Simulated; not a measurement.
# PH₂+ (triplet): one geometry, many settings at a displaced geometry (v2)

Aim: run PH₂+ (triplet) at one geometry under a spread of methods and options, and see what each costs and gives.

Method: the settings change from run to run; program: unnamed code, Gaussian basis.

18 further runs of the same task are left out: 5 that didn't finish, 13 set aside as unsound or not needed.

## 1. The geometry

The geometry is a PBE0/def2-TZVP stationary point (not a proven minimum) with its atoms shifted at random (size 0.100 Å).

3 atoms, charge 1, spin multiplicity 3.

Atoms are counted from 1 here; the program's logs count them from 0.

Bond lengths: P1–H2 1.420 Å, P1–H3 1.410 Å. Angles: H2–P1–H3 121.8°.

## 2. MRCISD+Q(relaxed)(2,3)/def2-SVP

in.yaml reads:

```yaml
crystal:
  periodic: [false, false, false]
  atoms:
    - {symbol: P, position_ang: [0.007734, -0.041334, -0.000459]}
    - {symbol: H, position_ang: [-0.157140, 0.651305, -1.228583]}
    - {symbol: H, position_ang: [-0.080520, 0.618881, 1.242673]}
basis:
  gaussian: {orbitals: def2-SVP}
total_charge: 1
magnetization: {spin_polarized: false, initial_magnetization: 2}
correlation: {method: fic_mrcisd_q_relaxed, electrons: valence, active_space: {window: {electrons: 2, orbitals: 3}}}
scf: {lower_state_search: full}
```

Command:

```bash
$ dft run in.yaml --threads 1 --pin off --events-out ev --progress --plain --max-ram 2393MiB
```

Standard output, cut to the lines that bear on the results:

```text
Functional definition: HF
  name "HF"
  cite "Fock, Z. Phys. 61, 126 (1930) doi:10.1007/BF01340294"
  parent pbe
[...]
264 factors; integrals over basis functions are off by at most 1.1e-3 eV
[...]
mean field -9290.44470177 eV, -341.4175455005 hartree, gradient 8.2e-7 eV, S^2 2.000000; 5 other end points of the search recorded, 0 dependent functions left out
reference -9290.44470177 eV, -341.4175455005 hartree; 9, 7 occupied and 19, 21 virtual orbitals, 264 factors
state -9290.44470177 eV, -341.4175455005 hartree
contracted CI cycle   1: correlation 0.00000000 eV, 0.0000000000 hartree, residual 1.26e1 eV
contracted CI cycle   2: correlation -2.70830787 eV, -0.0995284785 hartree, residual 1.84e0 eV
contracted CI cycle   3: correlation -2.78522637 eV, -0.1023551811 hartree, residual 5.05e-1 eV
contracted CI cycle   4: correlation -2.79091013 eV, -0.1025640554 hartree, residual 1.61e-1 eV
contracted CI cycle   5: correlation -2.79153813 eV, -0.1025871341 hartree, residual 6.25e-2 eV
contracted CI cycle   6: correlation -2.79161645 eV, -0.1025900123 hartree, residual 1.98e-2 eV
contracted CI cycle   7: correlation -2.79162275 eV, -0.1025902440 hartree, residual 4.35e-3 eV
contracted CI cycle   8: correlation -2.79162314 eV, -0.1025902583 hartree, residual 1.13e-3 eV
state -9290.44470177 eV, -341.4175455005 hartree; corrected -9293.40200564 eV, -341.5262244130 hartree
WARN: 1 active orbitals are nearly empty or full. The corrections depend on them more than the energy does, and are more stable in an active space without them
Total energy: -9293.40200564 eV, -341.5262244130 hartree
```

Run time: 2.1 s. Hardware: 1 thread of Intel Xeon at 2.50GHz, shared host.

From the report: 4 determinants; active occupations 1.00, 1.00, 0.00. The report marks this result as in doubt.

## 3. CCSD(T)/cc-pVTZ

in.yaml reads:

```yaml
crystal:
  periodic: [false, false, false]
  atoms:
    - {symbol: P, position_ang: [0.007734, -0.041334, -0.000459]}
    - {symbol: H, position_ang: [-0.157140, 0.651305, -1.228583]}
    - {symbol: H, position_ang: [-0.080520, 0.618881, 1.242673]}
basis:
  gaussian: {orbitals: cc-pVTZ}
total_charge: 1
magnetization: {spin_polarized: true, initial_magnetization: 2}
hamiltonian: {xc: {name: PBE0}}
correlation: {method: ccsd_t, electrons: outside_noble_gas}
```

The command is unchanged.

Standard output, cut to the lines that bear on the results:

```text
Functional definition: PBE0
  name "PBE0"
  cite "Adamo & Barone, J. Chem. Phys. 110, 6158 (1999) doi:10.1063/1.478522"
  cite "Perdew, Burke & Ernzerhof, Phys. Rev. Lett. 77, 3865 (1996) doi:10.1103/PhysRevLett.77.3865"
  parent pbe
[...]
340 factors; integrals over basis functions are off by at most 9.9e-4 eV
[...]
mean field -9306.28390279 eV, -341.9996254019 hartree, gradient 6.4e-6 eV, S^2 2.004228; 0 other end points of the search recorded, 0 dependent functions left out
5 core orbitals not correlated: weight in the atoms' cores, before any rotation towards them, 1.000 or more for the frozen orbitals, at most 0.000 for the correlated occupied ones
reference -9293.67232630 eV, -341.5361585141 hartree; 4, 2 occupied and 53, 55 virtual orbitals, 340 factors
second order -2.88847103 eV of doubles, -0.09315909 eV of singles
cycle   1  -3.37760416 eV  change   -4.0e-1 eV  update   4.3e-2
[...]
cycle   9  -3.52170954 eV  change    3.2e-6 eV  update   4.4e-6
perturbative correction -0.10652646 eV, -0.0039147753 hartree
Total energy: -9297.30056231 eV, -341.6694937281 hartree
```

Run time: 4.7 s. Hardware: 1 thread of Intel Xeon at 2.50GHz, shared host.

From the report: ⟨S²⟩ of the determinant 2.004 (pure triplet: 2.00); correlation -3.6282 eV; T1 0.010; largest double amplitude 0.04. The orbitals are Kohn-Sham ones, so correlation energy and T1 don't compare with those on Hartree-Fock orbitals.

## 4. CCSDT/def2-SVPD

in.yaml reads:

```yaml
crystal:
  periodic: [false, false, false]
  atoms:
    - {symbol: P, position_ang: [0.007734, -0.041334, -0.000459]}
    - {symbol: H, position_ang: [-0.157140, 0.651305, -1.228583]}
    - {symbol: H, position_ang: [-0.080520, 0.618881, 1.242673]}
basis:
  gaussian: {orbitals: def2-SVPD, fitting: {mean_field: def2-universal-jkfit}}
total_charge: 1
magnetization: {spin_polarized: false, initial_magnetization: 2}
hamiltonian: {xc: {name: r2SCAN}}
correlation: {method: ccsdt, electrons: outside_noble_gas}
scf: {omitted_lower_state_checks: [cluster_reference]}
```

Launched as before.

Standard output, cut to the lines that bear on the results:

```text
Functional definition: r2SCAN
  name "r2SCAN"
  cite "Furness, Kaplan, Ning, Perdew & Sun, J. Phys. Chem. Lett. 11, 8208 (2020) doi:10.1021/acs.jpclett.0c02405"
  cite "Furness, Kaplan, Ning, Perdew & Sun, J. Phys. Chem. Lett. 11, 9248 (2020) doi:10.1021/acs.jpclett.0c03077"
  parent r2scan
[...]
164 factors; integrals over basis functions are off by at most 4.0e-1 eV
[...]
mean field -9305.89189696 eV, -341.9852194530 hartree, gradient 1.4e-6 eV, S^2 2.000000; 0 other end points of the search recorded, 0 dependent functions left out
5 core orbitals not correlated: weight in the atoms' cores, before any rotation towards them, 1.000 or more for the frozen orbitals, at most 0.000 for the correlated occupied ones
reference -9290.37990604 eV, -341.4151643014 hartree; 4, 2 occupied and 31, 33 virtual orbitals, 164 factors
second order -2.39271384 eV of doubles, -0.12525471 eV of singles
cycle   1  -2.93863322 eV  change   -4.2e-1 eV  update   4.9e-2
[...]
cycle  13  -3.16881788 eV  change    4.0e-7 eV  update   3.4e-7
Total energy: -9293.54872393 eV, -341.5316162108 hartree
Checks for a lower state left out: cluster_reference
```

Run time: 7 s. Hardware: 1 thread of Intel Xeon at 2.50GHz, shared host.

From the report: correlation -3.1688 eV; T1 0.016; largest double amplitude 0.05. The orbitals are Kohn-Sham ones, so correlation energy and T1 don't compare with those on Hartree-Fock orbitals.

## 5. MRCISD+Q(relaxed)(2,6)/def2-SVP

in.yaml reads:

```yaml
crystal:
  periodic: [false, false, false]
  atoms:
    - {symbol: P, position_ang: [0.007734, -0.041334, -0.000459]}
    - {symbol: H, position_ang: [-0.157140, 0.651305, -1.228583]}
    - {symbol: H, position_ang: [-0.080520, 0.618881, 1.242673]}
basis:
  gaussian: {orbitals: def2-SVP}
total_charge: 1
magnetization: {spin_polarized: false, initial_magnetization: 2}
correlation: {method: fic_mrcisd_q_relaxed, electrons: outside_noble_gas, active_space: {window: {electrons: 2, orbitals: 6}}}
scf: {lower_state_search: off}
```

Same command.

Standard output, cut to the lines that bear on the results:

```text
Functional definition: HF
  name "HF"
  cite "Fock, Z. Phys. 61, 126 (1930) doi:10.1007/BF01340294"
  parent pbe
[...]
264 factors; integrals over basis functions are off by at most 1.1e-3 eV
[...]
mean field -9290.44470177 eV, -341.4175455005 hartree, gradient 8.2e-7 eV, S^2 2.000000; 0 other end points of the search recorded, 0 dependent functions left out
reference -9290.44470177 eV, -341.4175455005 hartree; 9, 7 occupied and 19, 21 virtual orbitals, 264 factors
state -9290.59412705 eV, -341.4230367781 hartree
contracted CI cycle   1: correlation 0.00000000 eV, 0.0000000000 hartree, residual 1.23e1 eV
contracted CI cycle   2: correlation -2.53616278 eV, -0.0932022632 hartree, residual 2.35e0 eV
contracted CI cycle   3: correlation -2.65026874 eV, -0.0973955797 hartree, residual 7.64e-1 eV
contracted CI cycle   4: correlation -2.66256018 eV, -0.0978472818 hartree, residual 2.20e-1 eV
contracted CI cycle   5: correlation -2.66359601 eV, -0.0978853478 hartree, residual 6.23e-2 eV
contracted CI cycle   6: correlation -2.66369440 eV, -0.0978889638 hartree, residual 2.28e-2 eV
contracted CI cycle   7: correlation -2.66370738 eV, -0.0978894408 hartree, residual 7.69e-3 eV
contracted CI cycle   8: correlation -2.66370873 eV, -0.0978894903 hartree, residual 2.43e-3 eV
contracted CI cycle   9: correlation -2.66370886 eV, -0.0978894951 hartree, residual 7.61e-4 eV
state -9290.59412705 eV, -341.4230367781 hartree; corrected -9293.41139714 eV, -341.5265695444 hartree
Total energy: -9293.41139714 eV, -341.5265695444 hartree
Checks for a lower state left out: stability, starts, cluster_reference, orbital_swaps, neighbouring_geometries, increment
```

Run time: 3.5 s. Hardware: 1 thread of Intel Xeon at 2.50GHz, shared host.

From the report: 18 determinants; active occupations 1.00, 1.00, 0.00, 0.00, 0.00, 0.00.

## 6. BCCD(T) on UHF/6-31G*

in.yaml reads:

```yaml
crystal:
  periodic: [false, false, false]
  atoms:
    - {symbol: P, position_ang: [0.007734, -0.041334, -0.000459]}
    - {symbol: H, position_ang: [-0.157140, 0.651305, -1.228583]}
    - {symbol: H, position_ang: [-0.080520, 0.618881, 1.242673]}
basis:
  gaussian: {orbitals: "6-31G*"}
total_charge: 1
magnetization: {spin_polarized: true, initial_magnetization: 2}
correlation: {method: bccd_t, electrons: outside_noble_gas}
output: {forces: true}
```

Same command.

Standard output, cut to the lines that bear on the results:

```text
Functional definition: HF
  name "HF"
  cite "Fock, Z. Phys. 61, 126 (1930) doi:10.1007/BF01340294"
  parent pbe
[...]
229 factors; integrals over basis functions are off by at most 8.5e-4 eV
[...]
mean field -9292.84306732 eV, -341.5056838087 hartree, gradient 8.3e-6 eV, S^2 2.006775; 0 other end points of the search recorded, 0 dependent functions left out
5 core orbitals not correlated: weight in the atoms' cores, before any rotation towards them, 1.000 or more for the frozen orbitals, at most 0.000 for the correlated occupied ones
reference -9292.84306732 eV, -341.5056838087 hartree; 4, 2 occupied and 14, 16 virtual orbitals, 229 factors
second order -1.79185534 eV of doubles, -0.00000000 eV of singles
cycle   1  -2.18613597 eV  change   -3.9e-1 eV  update   4.8e-2
[...]
cycle   9  -2.35232758 eV  change    9.4e-7 eV  update   2.8e-6
perturbative correction -0.05057974 eV, -0.0018587711 hartree
[...]
Total energy: -9295.24597464 eV, -341.5939890240 hartree
Atom 0 at     0.007734    -0.041334    -0.000459 Å, force    -0.015657     0.055693    -0.182812 eV/Å
Atom 1 at    -0.157140     0.651305    -1.228583 Å, force     0.018134    -0.078433     0.120299 eV/Å
Atom 2 at    -0.080520     0.618881     1.242673 Å, force    -0.002478     0.022740     0.062513 eV/Å
Dipole moment:    -0.019926     0.106360     0.000287 e Å
```

Run time: 1.9 s. Hardware: 1 thread of Intel Xeon at 2.50GHz, shared host.

From the report: ⟨S²⟩ of the determinant 2.007 (pure triplet: 2.00); correlation -2.4029 eV; largest double amplitude 0.05.

## 7. MRCISD+Q(2,5)/def2-SVP

in.yaml reads:

```yaml
crystal:
  periodic: [false, false, false]
  atoms:
    - {symbol: P, position_ang: [0.007734, -0.041334, -0.000459]}
    - {symbol: H, position_ang: [-0.157140, 0.651305, -1.228583]}
    - {symbol: H, position_ang: [-0.080520, 0.618881, 1.242673]}
basis:
  gaussian: {orbitals: def2-SVP}
total_charge: 1
magnetization: {spin_polarized: false, initial_magnetization: 2}
correlation: {method: fic_mrcisd_q, electrons: outside_noble_gas, active_space: {window: {electrons: 2, orbitals: 5}}}
```

Same command.

Standard output, cut to the lines that bear on the results:

```text
Functional definition: HF
  name "HF"
  cite "Fock, Z. Phys. 61, 126 (1930) doi:10.1007/BF01340294"
  parent pbe
[...]
264 factors; integrals over basis functions are off by at most 1.1e-3 eV
[...]
mean field -9290.44470177 eV, -341.4175455005 hartree, gradient 8.2e-7 eV, S^2 2.000000; 0 other end points of the search recorded, 0 dependent functions left out
reference -9290.44470177 eV, -341.4175455005 hartree; 9, 7 occupied and 19, 21 virtual orbitals, 264 factors
state -9290.55421390 eV, -341.4215699972 hartree
contracted CI cycle   1: correlation 0.00000000 eV, 0.0000000000 hartree, residual 1.24e1 eV
contracted CI cycle   2: correlation -2.59617259 eV, -0.0954075829 hartree, residual 2.05e0 eV
contracted CI cycle   3: correlation -2.68563565 eV, -0.0986952897 hartree, residual 5.70e-1 eV
contracted CI cycle   4: correlation -2.69256288 eV, -0.0989498609 hartree, residual 1.58e-1 eV
contracted CI cycle   5: correlation -2.69308226 eV, -0.0989689478 hartree, residual 5.18e-2 eV
contracted CI cycle   6: correlation -2.69314242 eV, -0.0989711584 hartree, residual 2.06e-2 eV
contracted CI cycle   7: correlation -2.69314924 eV, -0.0989714092 hartree, residual 5.29e-3 eV
contracted CI cycle   8: correlation -2.69314970 eV, -0.0989714259 hartree, residual 1.15e-3 eV
contracted CI cycle   9: correlation -2.69314972 eV, -0.0989714268 hartree, residual 2.63e-4 eV
state -9290.55421390 eV, -341.4215699972 hartree; corrected -9293.40345411 eV, -341.5262776433 hartree
WARN: 1 active orbitals are nearly empty or full. The corrections depend on them more than the energy does, and are more stable in an active space without them
Total energy: -9293.40345411 eV, -341.5262776433 hartree
```

Run time: 2.6 s. Hardware: 1 thread of Intel Xeon at 2.50GHz, shared host.

From the report: 12 determinants; active occupations 1.00, 1.00, 0.00, 0.00, 0.00. The report marks this result as in doubt.

## 8. NEVPT2(4,10)/cc-pVDZ

in.yaml reads:

```yaml
crystal:
  periodic: [false, false, false]
  atoms:
    - {symbol: P, position_ang: [0.007734, -0.041334, -0.000459]}
    - {symbol: H, position_ang: [-0.157140, 0.651305, -1.228583]}
    - {symbol: H, position_ang: [-0.080520, 0.618881, 1.242673]}
basis:
  gaussian: {orbitals: cc-pVDZ}
total_charge: 1
magnetization: {spin_polarized: false, initial_magnetization: 2}
correlation: {method: sc_nevpt2, electrons: valence, active_space: {window: {electrons: 4, orbitals: 10}, states: [{multiplicity: 3, weights: [0.5, 1, 0.5]}], root: 1}}
scf: {lower_state_search: off}
```

Launched as before.

Standard output, cut to the lines that bear on the results:

```text
Functional definition: HF
  name "HF"
  cite "Fock, Z. Phys. 61, 126 (1930) doi:10.1007/BF01340294"
  parent pbe
[...]
499 factors; integrals over basis functions are off by at most 1.7e-7 eV
[...]
mean field -9293.40182663 eV, -341.5262178347 hartree, gradient 1.4e-6 eV, S^2 2.000000; 0 other end points of the search recorded, 0 dependent functions left out
reference -9293.40182663 eV, -341.5262178347 hartree; 9, 7 occupied and 19, 21 virtual orbitals, 499 factors
state -9294.37416742 eV, -341.5619506995 hartree
state -9289.04733499 eV, -341.3661932185 hartree
state -9287.37454769 eV, -341.3047194191 hartree
state -9294.37416742 eV, -341.5619506995 hartree; corrected -9295.90264746 eV, -341.6181213049 hartree
state -9289.04733499 eV, -341.3661932185 hartree; corrected -9290.72111976 eV, -341.4277036744 hartree
state -9287.37454769 eV, -341.3047194191 hartree; corrected -9289.10072891 eV, -341.3681554088 hartree
Total energy: -9290.72111976 eV, -341.4277036744 hartree
Checks for a lower state left out: stability, starts, cluster_reference, orbital_swaps, neighbouring_geometries, increment
```

Wall time 14 s (1 thread of Intel Xeon at 2.50GHz, shared host).

From the report: 1,008 determinants; active occupations (of the averaged states) 1.46, 1.24, 1.22, 0.03, 0.02, 0.01, 0.01, 0.01, 0.00, 0.00.

## 9. NEVPT2(2,9)/6-31++G**

in.yaml reads:

```yaml
crystal:
  periodic: [false, false, false]
  atoms:
    - {symbol: P, position_ang: [0.007734, -0.041334, -0.000459]}
    - {symbol: H, position_ang: [-0.157140, 0.651305, -1.228583]}
    - {symbol: H, position_ang: [-0.080520, 0.618881, 1.242673]}
basis:
  gaussian: {orbitals: "6-31++G**"}
total_charge: 1
magnetization: {spin_polarized: false, initial_magnetization: 2}
correlation: {method: sc_nevpt2, electrons: outside_noble_gas, active_space: {window: {electrons: 2, orbitals: 9}, states: [{multiplicity: 3, weights: [0.5, 0.5, 0.5]}]}}
```

Same command.

Standard output, cut to the lines that bear on the results:

```text
Functional definition: HF
  name "HF"
  cite "Fock, Z. Phys. 61, 126 (1930) doi:10.1007/BF01340294"
  parent pbe
[...]
552 factors; integrals over basis functions are off by at most 2.6e-7 eV
[...]
mean field -9292.93624380 eV, -341.5091079812 hartree, gradient 1.1e-6 eV, S^2 2.000000; 0 other end points of the search recorded, 0 dependent functions left out
reference -9292.93624380 eV, -341.5091079812 hartree; 9, 7 occupied and 26, 28 virtual orbitals, 552 factors
state -9292.97648048 eV, -341.5105866520 hartree
state -9285.89329091 eV, -341.2502842363 hartree
state -9285.07808672 eV, -341.2203260351 hartree
state -9292.97648048 eV, -341.5105866520 hartree; corrected -9295.08357992 eV, -341.5880211282 hartree
state -9285.89329091 eV, -341.2502842363 hartree; corrected -9288.27093274 eV, -341.3376609622 hartree
state -9285.07808672 eV, -341.2203260351 hartree; corrected -9287.13932439 eV, -341.2960751221 hartree
Total energy: -9290.16461235 eV, -341.4072524041 hartree
```

It took 6 s on 1 thread of Intel Xeon at 2.50GHz, shared host.

From the report: 36 determinants; active occupations (of the averaged states) 1.00, 0.33, 0.33, 0.33, 0.00, 0.00, 0.00, 0.00, 0.00.

## 10. CCSDT(Q) on ROHF/cc-pVDZ

in.yaml reads:

```yaml
crystal:
  periodic: [false, false, false]
  atoms:
    - {symbol: P, position_ang: [0.007734, -0.041334, -0.000459]}
    - {symbol: H, position_ang: [-0.157140, 0.651305, -1.228583]}
    - {symbol: H, position_ang: [-0.080520, 0.618881, 1.242673]}
basis:
  gaussian: {orbitals: cc-pVDZ}
total_charge: 1
magnetization: {spin_polarized: false, initial_magnetization: 2}
hamiltonian: {pseudopotentials: {relativity: scalar}}
correlation: {method: ccsdt_q, electrons: outside_noble_gas}
output: {forces: true}
```

Same command.

Standard output, cut to the lines that bear on the results:

```text
Functional definition: HF
  name "HF"
  cite "Fock, Z. Phys. 61, 126 (1930) doi:10.1007/BF01340294"
  parent pbe
[...]
499 factors; integrals over basis functions are off by at most 1.7e-7 eV
[...]
mean field -9313.23460450 eV, -342.2550589782 hartree, gradient 1.5e-6 eV, S^2 2.000000; 0 other end points of the search recorded, 0 dependent functions left out
5 core orbitals not correlated: weight in the atoms' cores, before any rotation towards them, 1.000 or more for the frozen orbitals, at most 0.000 for the correlated occupied ones
reference -9313.23460450 eV, -342.2550589782 hartree; 4, 2 occupied and 19, 21 virtual orbitals, 499 factors
second order -2.21172942 eV of doubles, -0.04741294 eV of singles
cycle   1  -2.70435936 eV  change   -4.4e-1 eV  update   5.2e-2
[...]
cycle  12  -2.95448018 eV  change    8.7e-8 eV  update   6.1e-7
perturbative correction -0.00128155 eV, -0.0000470960 hartree
[...]
Total energy: -9316.19036623 eV, -342.3636812184 hartree
Relativity: scalar
Atom 0 at     0.007734    -0.041334    -0.000459 Å, force     0.015123    -0.108947    -0.185554 eV/Å
Atom 1 at    -0.157140     0.651305    -1.228583 Å, force    -0.003212     0.006177    -0.071978 eV/Å
Atom 2 at    -0.080520     0.618881     1.242673 Å, force    -0.011910     0.102770     0.257532 eV/Å
Dipole moment:    -0.020995     0.112000    -0.000130 e Å
```

Wall time 27 s (1 thread of Intel Xeon at 2.50GHz, shared host).

From the report: correlation -2.9558 eV; T1 0.020; largest double amplitude 0.05.

## 11. All runs side by side

 † marks a result that the program doubts.

```tsv
level	correlated	functions	energy (eV)	time
MRCISD+Q(relaxed)(2,3)/def2-SVP †	valence	28	-9293.4020	2.1 s
CCSD(T)/cc-pVTZ (on PBE0 orbitals)	outside noble gas	62	-9297.3006	4.7 s
CCSDT/def2-SVPD (on r2SCAN orbitals)	outside noble gas	40	-9293.5487	7 s
MRCISD+Q(relaxed)(2,6)/def2-SVP	outside noble gas	28	-9293.4114	3.5 s
BCCD(T) on UHF/6-31G*	outside noble gas	23	-9295.2460	1.9 s
MRCISD+Q(2,5)/def2-SVP †	outside noble gas	28	-9293.4035	2.6 s
NEVPT2(4,10)/cc-pVDZ (excited root 1 of an average)	valence	28	-9290.7211	14 s
NEVPT2(2,9)/6-31++G** (mean of several states)	outside noble gas	35	-9290.1646	6 s
CCSDT(Q) on ROHF/cc-pVDZ (relativity set)	outside noble gas	28	-9316.1904	27 s
```

## 12. Outcome

```
quantity                                            value
    runs                                                9
quickest                     BCCD(T) on UHF/6-31G*, 1.9 s
 slowest  CCSDT(Q) on ROHF/cc-pVDZ (relativity set), 27 s
```

In words: Total energies in different bases, with other cores or another treatment of relativity can't be set against each other. CCSDT(Q) on ROHF/cc-pVDZ (relativity set) took 14 times as long as BCCD(T) on UHF/6-31G*; the jobs differ in more than the method.
